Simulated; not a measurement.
# Rock-salt AgBr, electronic dielectric constant ε∞

Reference value: 4.7 (measured, 300 K, not corrected to a static lattice, sources range from 4.60 to 5.00; as tabulated in Rakita et al. (2019), arXiv:1907.03971).

```csv
level (code),value,cell (Å³/atom)
LDA,6.93 ± 0.02,21.76
PBE,5.92 ± 0.02,24.91
PBEsol,(withheld),22.84
```

Problem. What belongs in the gaps?

Solution. 
- PBEsol, value: 6.54 ± 0.02

Differences against the reference: LDA +47 %, PBE +26 %, PBEsol +39 %.

Of these levels PBE (+26 %) comes nearest. Farthest off: LDA (+47 %). No level tried lands within 10 %. Even the nearest is off by 26 %. All three levels overestimate ε∞, as local and semilocal functionals commonly do in insulators, where they put the band gap too low.

The reference has no zero-point or thermal correction, while the calculations are for a static lattice, so the differences are not the levels' errors alone.  A ± on a computed value is a rough bar: the spread of its extrapolation, a floor set from checks against published values, or a statistical error. Each level is taken at its own relaxed cell. The program's density-functional and Hartree–Fock values are scalar-relativistic unless marked +SOC, with PAW data made under PBE.

Differences are worked out from the printed values.
